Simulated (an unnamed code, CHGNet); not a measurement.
# Ladder of methods for the elastic constant C11 of bcc Na

Reference value: 8.2 GPa (measured, temperature not stated, not corrected to a static lattice; as tabulated in arXiv:1601.06701).

| level (code) | value (GPa) | cell (Å³/atom) | difference (%) |
|---|---|---|---|
| CHGNet-r²SCAN (CHGNet) | 10.4 | – | +27 |
| LDA (unnamed code) | 10.4 | 33.32 | +27 |
| PBE (unnamed code) | 8.8 | 36.98 | +7.3 |
| r²SCAN (unnamed code) | 8.9 | 37.63 | +8.5 |

The reference's temperature isn't stated, so close values are not ranked against it. Off by more than 25 % (a bound picked here): CHGNet-r²SCAN (+27 %), LDA (+27 %).

The reference has no zero-point or thermal correction, while the calculations are for a static lattice, so the differences are not the levels' errors alone. A static lattice is as a rule stiffer than a warm one, by over a tenth in soft solids.  Each density-functional level is taken at its own relaxed cell. Cutoffs differ between the levels. The unnamed code's density-functional and Hartree–Fock values are scalar-relativistic unless marked +SOC, with PAW data made under PBE.

Machine-learned potentials (CHGNet-r²SCAN) are trained on DFT data, which may include these solids.

Differences are worked out from the printed values.

The unnamed code is a program for electronic structure.
